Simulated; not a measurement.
According to plane-wave PAW LDA, Mg in the hcp (Mg type) structure (P6_3/mmc) relaxes to a = 3.147 Å, c = 5.038 Å. Mg has 12 nearest neighbours from 3.11 Å (anticuboctahedral).

Electronic character: metallic (no gap).

The bulk modulus is 39.6 GPa. The relaxed-ion elastic constants in GPa are C11 = 66.8, C12 = 27.9, C13 = 23.5, C33 = 75.7, C44 = 20.2. The elastic constants imply a Debye temperature near 398 K.

Measured, for comparison: V (Å³/atom) 22.65 [static lattice; 0 K; as given in K. Lejaeghere, V. Van Speybroeck, G. Van Oost et al., Critical reviews in solid state and materials sciences (2013), arXiv:1204.2733] against 21.60; B₀ (GPa) 38.6 [static lattice; 0 K; as given in K. Lejaeghere, V. Van Speybroeck, G. Van Oost et al., Critical reviews in solid state and materials sciences (2013), arXiv:1204.2733] against 39.6; C11 (GPa) 63.5 [0 K or low temperature; 0 K; as given in arXiv:2305.03577] against 66.8. The calculation is for a static lattice.

The cell was relaxed with LDA under the symmetry of its start. As this level gives no gap, shear constants depend on the k-mesh and smearing (Fermi–Dirac, 0.1 eV here). Axis ratios of metals converge slowly with the k-mesh, so a and c are less sure than the volume. On the denser mesh and wider smearing of the elastic run this cell carries a stress of 0.5 GPa.

Potentials: the later of the program's two PAW sets.
